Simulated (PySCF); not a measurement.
# C2H2O: core binding energies at several levels of theory

Aim: compute the core binding energies of C2H2O (`C=C=O`) at several levels, and see how far they spread and what each costs.

Programs: PySCF 2.14.0, with density-fitted response routines of our own. Each step states its level of theory. These are calculated values for one molecule in the gas phase, unless marked as measured. Atoms count from 0, in the outputs and in this text.

**What was measured.**

From Reference energies for non-relativistic core ionization potentials, arXiv:2604.05920, for the gas: O1s binding energy of O2 540.25 eV; C1s binding energy of C1 294.73 eV; C1s binding energy of C0 291.13 eV.

The results are compared with them further down.

### Step 1. The molecule as given

5 atoms, charge 0, multiplicity 1; geometry from: GFN2-xTB. The atoms were then displaced at random by about 0.01 Å, so the start is not that level's minimum.

Bonds of the start (Å): C0–C1 1.27, C1–O2 1.15, C0–H3 1.04, C0–H4 1.09.

### Step 2. Optimising the geometry at PBE0-D3(BJ)/def2-SVP

The job: settings as JSON, then the geometry in Å.

```
{"job": {"xc": "PBE0", "basis": "def2-SVP", "d3": "d3bj", "grid": 1, "shake": 0.01, "kind": "geom"}, "charge": 0, "multiplicity": 1}
C     -0.480750    -0.010300     0.154380
C      0.724840    -0.025000    -0.228950
O      1.821000    -0.055100    -0.575080
H     -1.077880    -0.863620     0.131950
H     -0.953650     0.920040     0.479810
```

Command:

```sh
$ OMP_NUM_THREADS=1 python probes_run.py task.json out
```

The driver reads the jobs from task.json and runs them one after another.

Standard output:

```text
step   0  E = -152.30860188  max force = 0.050443
step   1  E = -152.31392538  max force = 0.008906
step   2  E = -152.31401409  max force = 0.000742
step   3  E = -152.31401835  max force = 0.000305
optimisation converged
```

Run time: 4.6 s. Hardware: 1 thread of Arm Neoverse N1, shared host; peak memory 0.26 GiB.

Relaxation path:

| step | energy from step 0 (eV) | largest force component (eV/Å) |
| --- | --- | --- |
| 0 | 0.0000 | 2.5939 |
| 1 | -0.1449 | 0.4580 |
| 2 | -0.1473 | 0.0382 |
| 3 | -0.1474 | 0.0157 |

Close pairs (by a distance rule), those that changed most:

| bond | before (Å) | after (Å) | change (Å) |
| --- | --- | --- | --- |
| C0–C1 | 1.265 | 1.315 | +0.050 |
| C0–H3 | 1.042 | 1.090 | +0.048 |
| C1–O2 | 1.150 | 1.161 | +0.011 |
| C0–H4 | 1.093 | 1.090 | -0.003 |

The final coordinates are the input of the step that follows.

| at the end point | value |
| --- | --- |
| point group (found at 0.08 Å tolerance) | C2v |
| rotational constants (GHz, main isotopes) | 278.7, 10.277, 9.912 |
| dipole moment (D) | 1.37 |

### Step 3. Core holes by ΔSCF: SCAN, X2C

The job: settings as JSON, then the geometry in Å.

```
{"job": {"kind": "xps"}, "charge": 0, "multiplicity": 1}
C     -0.644410    -0.063455     0.235460
C      0.599605    -0.076030    -0.189662
O      1.697016    -0.086181    -0.567075
H     -1.241505    -0.973467     0.180368
H     -1.062242     0.857859     0.641839
```

Level: delta-SCF UKS SCAN, pcX-2 on the ionised atom, pcseg-1 elsewhere, spin-free X2C.

Standard output:

```text
ground state, core basis on atom 0 (C), 83 functions
  cycle   1  E = -152.53472632  |g| = 5.92e-01
  cycle   2  E = -152.29729344  |g| = 1.26e+00
  cycle   3  E = -152.58596836  |g| = 2.83e-01
  cycle   4  E = -152.60408996  |g| = 6.91e-02
  cycle   5  E = -152.60522058  |g| = 2.34e-02
  cycle   6  E = -152.60538328  |g| = 2.90e-03
  cycle   7  E = -152.60538736  |g| = 4.20e-04
  E(ground) = -152.61091113 Eh
hole in C 1s of atom 0
  cycle   1  E = -141.34978616  |g| = 1.51e+00
  cycle   2  E = -140.49359673  |g| = 1.94e+00
  cycle   3  E = -141.58338703  |g| = 8.85e-01
  cycle   4  E = -141.83426208  |g| = 4.38e-01
  cycle   5  E = -141.90255357  |g| = 9.57e-02
  cycle   6  E = -141.90608519  |g| = 2.52e-02
  cycle   7  E = -141.90642658  |g| = 5.74e-03
  cycle   8  E = -141.90645077  |g| = 1.52e-03
  cycle   9  E = -141.90645416  |g| = 7.08e-04
  cycle  10  E = -141.90645454  |g| = 1.64e-04
  E(ion) = -141.91153529 Eh   <S^2> = 0.7695   hole on atom = 1.000   binding energy = 291.145 eV
ground state, core basis on atom 1 (C), 83 functions
  cycle   1  E = -152.60950113  |g| = 5.85e-02
  cycle   2  E = -152.60935128  |g| = 2.90e-02
  cycle   3  E = -152.60909112  |g| = 4.32e-02
  cycle   4  E = -152.60956088  |g| = 1.18e-02
  cycle   5  E = -152.60958716  |g| = 1.69e-03
  cycle   6  E = -152.60958743  |g| = 2.30e-04
  E(ground) = -152.61614322 Eh
hole in C 1s of atom 1
  cycle   1  E = -141.24156134  |g| = 1.49e+00
  cycle   2  E = -140.08131246  |g| = 2.08e+00
  cycle   3  E = -141.54522535  |g| = 6.53e-01
  cycle   4  E = -141.51241012  |g| = 7.21e-01
  cycle   5  E = -141.76095913  |g| = 2.36e-01
  cycle   6  E = -141.78158075  |g| = 3.30e-02
  cycle   7  E = -141.78247643  |g| = 1.24e-02
  cycle   8  E = -141.78280564  |g| = 9.26e-03
  cycle   9  E = -141.78311924  |g| = 4.70e-03
  cycle  10  E = -141.78320693  |g| = 1.80e-03
  cycle  11  E = -141.78321017  |g| = 9.76e-04
  cycle  12  E = -141.78321156  |g| = 2.30e-04
  E(ion) = -141.78776762 Eh   <S^2> = 0.8696   hole on atom = 1.000   binding energy = 294.655 eV
ground state, core basis on atom 2 (O), 83 functions
  cycle   1  E = -152.63288884  |g| = 1.02e-01
  cycle   2  E = -152.62969831  |g| = 1.32e-01
  cycle   3  E = -152.63203101  |g| = 8.02e-02
  cycle   4  E = -152.63332574  |g| = 7.70e-03
  cycle   5  E = -152.63334085  |g| = 1.25e-03
  cycle   6  E = -152.63334209  |g| = 2.14e-04
  E(ground) = -152.63549782 Eh
hole in O 1s of atom 2
  cycle   1  E = -131.96277330  |g| = 2.22e+00
  cycle   2  E = -130.98336875  |g| = 2.38e+00
  cycle   3  E = -132.38303287  |g| = 8.33e-01
  cycle   4  E = -132.57570617  |g| = 6.01e-01
  cycle   5  E = -132.77665739  |g| = 1.16e-01
  cycle   6  E = -132.78128220  |g| = 4.23e-02
  cycle   7  E = -132.78219182  |g| = 6.98e-03
  cycle   8  E = -132.78222341  |g| = 1.79e-03
  cycle   9  E = -132.78223191  |g| = 1.08e-03
  cycle  10  E = -132.78223679  |g| = 7.15e-04
  cycle  11  E = -132.78223933  |g| = 4.13e-04
  E(ion) = -132.78606495 Eh   <S^2> = 0.7689   hole on atom = 1.000   binding energy = 540.131 eV
```

Wall time 8.1 s (1 thread of Arm Neoverse N1, shared host); peak memory 0.29 GiB.

Binding energies by hole, beside the orbital energy of the ground state; the difference holds orbital relaxation and, for a density functional, its self-interaction error:

| hole | stands for | environment | ΔSCF (eV) | −ε (eV) | ⟨S²⟩ | measured (eV) |
| --- | --- | --- | --- | --- | --- | --- |
| C1s on C0 | C0 | terminal carbon of a ketene | 291.14 | 273.9 | 0.770 | 291.13 |
| C1s on C1 | C1 | central carbon of a ketene | 294.66 (doubtful) | 277.0 | 0.870 | 294.73 |
| O1s on O2 | O2 | carbonyl oxygen | 540.13 | 518.4 | 0.769 | 540.25 |

Measured: gas; Reference energies for non-relativistic core ionization potentials, arXiv:2604.05920.

Doubtful: the ion did not converge, its hole moved, or its ⟨S²⟩ is well above 0.75.

### Step 4. X-ray photoelectron lines: r2SCAN, X2C

Same as in step 3 but for these lines:

```diff
@@ -1,2 +1,2 @@
-{"job": {"kind": "xps"}, "charge": 0, "multiplicity": 1}
+{"job": {"kind": "xps", "xc": "r2SCAN"}, "charge": 0, "multiplicity": 1}
 C     -0.644410    -0.063455     0.235460
```

Level: delta-SCF UKS r2SCAN, pcX-2 on the ionised atom, pcseg-1 elsewhere, spin-free X2C.

Standard output:

```text
ground state, core basis on atom 0 (C), 83 functions
  cycle   1  E = -152.50926294  |g| = 6.33e-01
  cycle   2  E = -152.20179281  |g| = 1.41e+00
  cycle   3  E = -152.56623734  |g| = 3.04e-01
  cycle   4  E = -152.58806947  |g| = 7.47e-02
  cycle   5  E = -152.58940502  |g| = 2.27e-02
  cycle   6  E = -152.58955283  |g| = 3.68e-03
  cycle   7  E = -152.58955700  |g| = 1.32e-04
  E(ground) = -152.58920139 Eh
hole in C 1s of atom 0
  cycle   1  E = -141.34227410  |g| = 1.51e+00
  cycle   2  E = -140.45874741  |g| = 1.95e+00
  cycle   3  E = -141.56190611  |g| = 8.94e-01
  cycle   4  E = -141.81485242  |g| = 4.49e-01
  cycle   5  E = -141.88696537  |g| = 9.28e-02
  cycle   6  E = -141.89051411  |g| = 2.68e-02
  cycle   7  E = -141.89087431  |g| = 6.63e-03
  cycle   8  E = -141.89089690  |g| = 8.07e-04
  cycle   9  E = -141.89089760  |g| = 3.38e-04
  E(ion) = -141.89052135 Eh   <S^2> = 0.7661   hole on atom = 1.000   binding energy = 291.126 eV
ground state, core basis on atom 1 (C), 83 functions
  cycle   1  E = -152.59474336  |g| = 6.87e-02
  cycle   2  E = -152.59419233  |g| = 5.85e-02
  cycle   3  E = -152.59468183  |g| = 3.68e-02
  cycle   4  E = -152.59498051  |g| = 6.46e-03
  cycle   5  E = -152.59499025  |g| = 1.81e-03
  cycle   6  E = -152.59499020  |g| = 1.16e-04
  E(ground) = -152.59470581 Eh
hole in C 1s of atom 1
  cycle   1  E = -141.23611315  |g| = 1.49e+00
  cycle   2  E = -140.05963128  |g| = 2.08e+00
  cycle   3  E = -141.51774955  |g| = 6.64e-01
  cycle   4  E = -141.48167986  |g| = 7.46e-01
  cycle   5  E = -141.74956481  |g| = 2.15e-01
  cycle   6  E = -141.76684238  |g| = 3.42e-02
  cycle   7  E = -141.76753892  |g| = 9.01e-03
  cycle   8  E = -141.76766712  |g| = 5.06e-03
  cycle   9  E = -141.76778157  |g| = 1.78e-03
  cycle  10  E = -141.76779491  |g| = 7.25e-04
  cycle  11  E = -141.76779660  |g| = 1.66e-04
  E(ion) = -141.76752195 Eh   <S^2> = 0.8206   hole on atom = 1.000   binding energy = 294.623 eV
ground state, core basis on atom 2 (O), 83 functions
  cycle   1  E = -152.61507962  |g| = 1.10e-01
  cycle   2  E = -152.61148106  |g| = 1.46e-01
  cycle   3  E = -152.61420033  |g| = 8.35e-02
  cycle   4  E = -152.61554175  |g| = 1.20e-02
  cycle   5  E = -152.61558243  |g| = 1.02e-03
  cycle   6  E = -152.61558184  |g| = 3.31e-04
  E(ground) = -152.61557965 Eh
hole in O 1s of atom 2
  cycle   1  E = -131.95324155  |g| = 2.22e+00
  cycle   2  E = -130.89845125  |g| = 2.43e+00
  cycle   3  E = -132.35898314  |g| = 8.39e-01
  cycle   4  E = -132.55592654  |g| = 6.11e-01
  cycle   5  E = -132.76230075  |g| = 1.13e-01
  cycle   6  E = -132.76645266  |g| = 4.28e-02
  cycle   7  E = -132.76735169  |g| = 4.93e-03
  cycle   8  E = -132.76736680  |g| = 1.08e-03
  cycle   9  E = -132.76736929  |g| = 5.45e-04
  cycle  10  E = -132.76736971  |g| = 2.43e-04
  E(ion) = -132.76711827 Eh   <S^2> = 0.7633   hole on atom = 1.000   binding energy = 540.104 eV
```

Wall time 7.8 s (1 thread of Arm Neoverse N1, shared host); peak memory 0.3 GiB.

The holes in one table. −ε is the ground-state orbital energy:

| hole | stands for | environment | ΔSCF (eV) | −ε (eV) | ⟨S²⟩ | measured (eV) |
| --- | --- | --- | --- | --- | --- | --- |
| C1s on C0 | C0 | terminal carbon of a ketene | 291.13 | 273.5 | 0.766 | 291.13 |
| C1s on C1 | C1 | central carbon of a ketene | 294.62 | 276.5 | 0.821 | 294.73 |
| O1s on O2 | O2 | carbonyl oxygen | 540.10 | 517.9 | 0.763 | 540.25 |

Measured: gas; Reference energies for non-relativistic core ionization potentials, arXiv:2604.05920.

### Step 5. X-ray photoelectron lines: B3LYP, X2C

Same as in step 4 but for these lines:

```diff
@@ -1,2 +1,2 @@
-{"job": {"kind": "xps", "xc": "r2SCAN"}, "charge": 0, "multiplicity": 1}
+{"job": {"kind": "xps", "xc": "B3LYP"}, "charge": 0, "multiplicity": 1}
 C     -0.644410    -0.063455     0.235460
```

Level: delta-SCF UKS B3LYP, pcX-2 on the ionised atom, pcseg-1 elsewhere, spin-free X2C.

Standard output:

```text
ground state, core basis on atom 0 (C), 83 functions
  cycle   1  E = -152.59544655  |g| = 6.51e-01
  cycle   2  E = -152.33052332  |g| = 1.36e+00
  cycle   3  E = -152.66769438  |g| = 2.24e-01
  cycle   4  E = -152.67933544  |g| = 5.40e-02
  cycle   5  E = -152.67998589  |g| = 1.58e-02
  cycle   6  E = -152.68005441  |g| = 1.92e-03
  cycle   7  E = -152.68005550  |g| = 1.73e-04
  E(ground) = -152.68002379 Eh
hole in C 1s of atom 0
  cycle   1  E = -141.42638695  |g| = 1.51e+00
  cycle   2  E = -140.77726052  |g| = 1.83e+00
  cycle   3  E = -141.77792683  |g| = 7.14e-01
  cycle   4  E = -141.91088563  |g| = 4.20e-01
  cycle   5  E = -141.97395543  |g| = 6.50e-02
  cycle   6  E = -141.97567478  |g| = 1.45e-02
  cycle   7  E = -141.97578867  |g| = 2.65e-03
  cycle   8  E = -141.97579349  |g| = 6.31e-04
  cycle   9  E = -141.97579444  |g| = 1.85e-04
  E(ion) = -141.97576269 Eh   <S^2> = 0.7608   hole on atom = 1.000   binding energy = 291.278 eV
ground state, core basis on atom 1 (C), 83 functions
  cycle   1  E = -152.68473210  |g| = 4.78e-02
  cycle   2  E = -152.68456124  |g| = 3.87e-02
  cycle   3  E = -152.68475709  |g| = 2.44e-02
  cycle   4  E = -152.68485435  |g| = 8.47e-03
  cycle   5  E = -152.68486965  |g| = 1.25e-03
  cycle   6  E = -152.68487038  |g| = 1.32e-04
  E(ground) = -152.68485510 Eh
hole in C 1s of atom 1
  cycle   1  E = -141.31733709  |g| = 1.50e+00
  cycle   2  E = -140.40747812  |g| = 1.99e+00
  cycle   3  E = -141.73093626  |g| = 5.03e-01
  cycle   4  E = -141.80515927  |g| = 2.86e-01
  cycle   5  E = -141.82674263  |g| = 2.34e-01
  cycle   6  E = -141.84848046  |g| = 1.80e-02
  cycle   7  E = -141.84873641  |g| = 5.37e-03
  cycle   8  E = -141.84882101  |g| = 3.15e-03
  cycle   9  E = -141.84887760  |g| = 1.23e-03
  cycle  10  E = -141.84888202  |g| = 2.84e-04
  E(ion) = -141.84888506 Eh   <S^2> = 0.7898   hole on atom = 1.000   binding energy = 294.862 eV
ground state, core basis on atom 2 (O), 83 functions
  cycle   1  E = -152.70580118  |g| = 7.41e-02
  cycle   2  E = -152.70449169  |g| = 9.28e-02
  cycle   3  E = -152.70571929  |g| = 4.35e-02
  cycle   4  E = -152.70607240  |g| = 1.96e-03
  cycle   5  E = -152.70607314  |g| = 7.19e-04
  cycle   6  E = -152.70607345  |g| = 2.86e-05
  E(ground) = -152.70579334 Eh
hole in O 1s of atom 2
  cycle   1  E = -132.04708117  |g| = 2.23e+00
  cycle   2  E = -131.34268417  |g| = 2.30e+00
  cycle   3  E = -132.63771999  |g| = 6.61e-01
  cycle   4  E = -132.72879343  |g| = 4.95e-01
  cycle   5  E = -132.86030536  |g| = 7.88e-02
  cycle   6  E = -132.86257019  |g| = 2.19e-02
  cycle   7  E = -132.86281848  |g| = 2.79e-03
  cycle   8  E = -132.86282328  |g| = 6.47e-04
  cycle   9  E = -132.86282442  |g| = 2.57e-04
  E(ion) = -132.86254965 Eh   <S^2> = 0.7589   hole on atom = 1.000   binding energy = 539.962 eV
```

Run time: 8.1 s. Hardware: 1 thread of Arm Neoverse N1, shared host; peak memory 0.32 GiB.

Binding energies by hole, beside the orbital energy of the ground state; the difference holds orbital relaxation and, for a density functional, its self-interaction error:

| hole | stands for | environment | ΔSCF (eV) | −ε (eV) | ⟨S²⟩ | measured (eV) |
| --- | --- | --- | --- | --- | --- | --- |
| C1s on C0 | C0 | terminal carbon of a ketene | 291.28 | 277.3 | 0.761 | 291.13 |
| C1s on C1 | C1 | central carbon of a ketene | 294.86 | 280.4 | 0.790 | 294.73 |
| O1s on O2 | O2 | carbonyl oxygen | 539.96 | 522.8 | 0.759 | 540.25 |

Measured: gas; Reference energies for non-relativistic core ionization potentials, arXiv:2604.05920.

### Step 6. Core-electron binding energies: PBE0, X2C

Same as in step 5 but for these lines:

```diff
@@ -1,2 +1,2 @@
-{"job": {"kind": "xps", "xc": "B3LYP"}, "charge": 0, "multiplicity": 1}
+{"job": {"kind": "xps", "xc": "PBE0"}, "charge": 0, "multiplicity": 1}
 C     -0.644410    -0.063455     0.235460
```

With the program's defaults for keys left out, this is: delta-SCF UKS PBE0, pcX-2 on the ionised atom, pcseg-1 elsewhere, spin-free X2C.

Standard output:

```text
ground state, core basis on atom 0 (C), 83 functions
  cycle   1  E = -152.42505745  |g| = 6.02e-01
  cycle   2  E = -152.23688089  |g| = 1.18e+00
  cycle   3  E = -152.49059398  |g| = 1.78e-01
  cycle   4  E = -152.49779862  |g| = 4.31e-02
  cycle   5  E = -152.49822500  |g| = 1.18e-02
  cycle   6  E = -152.49826279  |g| = 1.44e-03
  cycle   7  E = -152.49826302  |g| = 1.92e-04
  E(ground) = -152.49827242 Eh
hole in C 1s of atom 0
  cycle   1  E = -141.26619975  |g| = 1.51e+00
  cycle   2  E = -140.77645713  |g| = 1.70e+00
  cycle   3  E = -141.64717635  |g| = 6.57e-01
  cycle   4  E = -141.76458347  |g| = 3.71e-01
  cycle   5  E = -141.81385483  |g| = 5.77e-02
  cycle   6  E = -141.81522507  |g| = 1.12e-02
  cycle   7  E = -141.81529890  |g| = 2.21e-03
  cycle   8  E = -141.81530432  |g| = 7.24e-04
  cycle   9  E = -141.81530545  |g| = 1.96e-04
  E(ion) = -141.81531999 Eh   <S^2> = 0.7643   hole on atom = 1.000   binding energy = 290.698 eV
ground state, core basis on atom 1 (C), 83 functions
  cycle   1  E = -152.50337199  |g| = 6.27e-02
  cycle   2  E = -152.50324926  |g| = 3.44e-02
  cycle   3  E = -152.50335697  |g| = 2.70e-02
  cycle   4  E = -152.50351242  |g| = 3.73e-03
  cycle   5  E = -152.50351545  |g| = 7.83e-04
  cycle   6  E = -152.50351505  |g| = 7.68e-05
  E(ground) = -152.50352233 Eh
hole in C 1s of atom 1
  cycle   1  E = -141.15713469  |g| = 1.50e+00
  cycle   2  E = -140.41185095  |g| = 1.88e+00
  cycle   3  E = -141.58652177  |g| = 4.76e-01
  cycle   4  E = -141.66844775  |g| = 1.93e-01
  cycle   5  E = -141.67526114  |g| = 1.77e-01
  cycle   6  E = -141.68818538  |g| = 1.82e-02
  cycle   7  E = -141.68850948  |g| = 6.81e-03
  cycle   8  E = -141.68869817  |g| = 4.06e-03
  cycle   9  E = -141.68881314  |g| = 1.51e-03
  cycle  10  E = -141.68881974  |g| = 3.61e-04
  E(ion) = -141.68885311 Eh   <S^2> = 0.8156   hole on atom = 1.000   binding energy = 294.282 eV
ground state, core basis on atom 2 (O), 83 functions
  cycle   1  E = -152.52458090  |g| = 9.53e-02
  cycle   2  E = -152.52353939  |g| = 8.49e-02
  cycle   3  E = -152.52411699  |g| = 6.36e-02
  cycle   4  E = -152.52486001  |g| = 3.56e-03
  cycle   5  E = -152.52486298  |g| = 6.90e-04
  cycle   6  E = -152.52486369  |g| = 1.31e-04
  E(ground) = -152.52460973 Eh
hole in O 1s of atom 2
  cycle   1  E = -131.88230000  |g| = 2.23e+00
  cycle   2  E = -131.35211533  |g| = 2.18e+00
  cycle   3  E = -132.51898627  |g| = 6.00e-01
  cycle   4  E = -132.60155521  |g| = 4.27e-01
  cycle   5  E = -132.69869305  |g| = 6.89e-02
  cycle   6  E = -132.70045988  |g| = 1.57e-02
  cycle   7  E = -132.70059370  |g| = 2.40e-03
  cycle   8  E = -132.70059852  |g| = 7.34e-04
  cycle   9  E = -132.70059954  |g| = 3.22e-04
  E(ion) = -132.70034798 Eh   <S^2> = 0.7607   hole on atom = 1.000   binding energy = 539.446 eV
```

It took 7.1 s on 1 thread of Arm Neoverse N1, shared host; peak memory 0.32 GiB.

The holes in one table. −ε is the ground-state orbital energy:

| hole | stands for | environment | ΔSCF (eV) | −ε (eV) | ⟨S²⟩ | measured (eV) |
| --- | --- | --- | --- | --- | --- | --- |
| C1s on C0 | C0 | terminal carbon of a ketene | 290.70 | 278.7 | 0.764 | 291.13 |
| C1s on C1 | C1 | central carbon of a ketene | 294.28 | 281.8 | 0.816 | 294.73 |
| O1s on O2 | O2 | carbonyl oxygen | 539.45 | 524.9 | 0.761 | 540.25 |

Measured: gas; Reference energies for non-relativistic core ionization potentials, arXiv:2604.05920.

### Step 7. Core holes by ΔSCF: PBE, X2C

Same as in step 6 but for these lines:

```diff
@@ -1,2 +1,2 @@
-{"job": {"kind": "xps", "xc": "PBE0"}, "charge": 0, "multiplicity": 1}
+{"job": {"kind": "xps", "xc": "PBE"}, "charge": 0, "multiplicity": 1}
 C     -0.644410    -0.063455     0.235460
```

Level: delta-SCF UKS PBE, pcX-2 on the ionised atom, pcseg-1 elsewhere, spin-free X2C.

Standard output:

```text
ground state, core basis on atom 0 (C), 83 functions
  cycle   1  E = -152.40971953  |g| = 6.77e-01
  cycle   2  E = -151.96823987  |g| = 1.64e+00
  cycle   3  E = -152.46583277  |g| = 3.85e-01
  cycle   4  E = -152.50046488  |g| = 1.02e-01
  cycle   5  E = -152.50282035  |g| = 3.34e-02
  cycle   6  E = -152.50313652  |g| = 6.14e-03
  cycle   7  E = -152.50314699  |g| = 2.74e-04
  E(ground) = -152.50314012 Eh
hole in C 1s of atom 0
  cycle   1  E = -141.28553441  |g| = 1.52e+00
  cycle   2  E = -140.06054133  |g| = 2.19e+00
  cycle   3  E = -141.42985210  |g| = 9.97e-01
  cycle   4  E = -141.71942255  |g| = 5.57e-01
  cycle   5  E = -141.82885932  |g| = 1.13e-01
  cycle   6  E = -141.83377087  |g| = 4.14e-02
  cycle   7  E = -141.83455374  |g| = 1.30e-02
  cycle   8  E = -141.83462493  |g| = 7.33e-04
  cycle   9  E = -141.83462510  |g| = 2.89e-04
  E(ion) = -141.83462154 Eh   <S^2> = 0.7612   hole on atom = 1.000   binding energy = 290.305 eV
ground state, core basis on atom 1 (C), 83 functions
  cycle   1  E = -152.50756303  |g| = 7.73e-02
  cycle   2  E = -152.50698887  |g| = 5.86e-02
  cycle   3  E = -152.50706971  |g| = 5.70e-02
  cycle   4  E = -152.50770611  |g| = 1.43e-02
  cycle   5  E = -152.50774893  |g| = 2.96e-03
  cycle   6  E = -152.50775164  |g| = 3.38e-04
  E(ground) = -152.50775579 Eh
hole in C 1s of atom 1
  cycle   1  E = -141.18636965  |g| = 1.51e+00
  cycle   2  E = -139.63921559  |g| = 2.30e+00
  cycle   3  E = -141.36528046  |g| = 7.85e-01
  cycle   4  E = -141.26648081  |g| = 9.51e-01
  cycle   5  E = -141.69965198  |g| = 2.13e-01
  cycle   6  E = -141.71594268  |g| = 6.25e-02
  cycle   7  E = -141.71755402  |g| = 9.30e-03
  cycle   8  E = -141.71761016  |g| = 2.04e-03
  cycle   9  E = -141.71761685  |g| = 6.77e-04
  cycle  10  E = -141.71761903  |g| = 3.19e-04
  E(ion) = -141.71765019 Eh   <S^2> = 0.7783   hole on atom = 1.000   binding energy = 293.614 eV
ground state, core basis on atom 2 (O), 83 functions
  cycle   1  E = -152.52893338  |g| = 1.20e-01
  cycle   2  E = -152.52460097  |g| = 1.58e-01
  cycle   3  E = -152.52676416  |g| = 1.15e-01
  cycle   4  E = -152.52934351  |g| = 9.42e-03
  cycle   5  E = -152.52936763  |g| = 1.48e-03
  cycle   6  E = -152.52936973  |g| = 3.77e-04
  E(ground) = -152.52904098 Eh
hole in O 1s of atom 2
  cycle   1  E = -131.89903779  |g| = 2.24e+00
  cycle   2  E = -130.42530544  |g| = 2.68e+00
  cycle   3  E = -132.17844176  |g| = 9.55e-01
  cycle   4  E = -132.40989762  |g| = 7.40e-01
  cycle   5  E = -132.70755541  |g| = 1.37e-01
  cycle   6  E = -132.71274663  |g| = 6.83e-02
  cycle   7  E = -132.71503270  |g| = 9.04e-03
  cycle   8  E = -132.71507630  |g| = 1.50e-03
  cycle   9  E = -132.71507758  |g| = 2.10e-04
  E(ion) = -132.71475482 Eh   <S^2> = 0.7584   hole on atom = 1.000   binding energy = 539.174 eV
```

It took 4.9 s on 1 thread of Arm Neoverse N1, shared host; peak memory 0.32 GiB.

Binding energies by hole, beside the orbital energy of the ground state; the difference holds orbital relaxation and, for a density functional, its self-interaction error:

| hole | stands for | environment | ΔSCF (eV) | −ε (eV) | ⟨S²⟩ | measured (eV) |
| --- | --- | --- | --- | --- | --- | --- |
| C1s on C0 | C0 | terminal carbon of a ketene | 290.31 | 269.4 | 0.761 | 291.13 |
| C1s on C1 | C1 | central carbon of a ketene | 293.61 | 272.2 | 0.778 | 294.73 |
| O1s on O2 | O2 | carbonyl oxygen | 539.17 | 512.4 | 0.758 | 540.25 |

Measured: gas; Reference energies for non-relativistic core ionization potentials, arXiv:2604.05920.

[end of part 1 of 3]
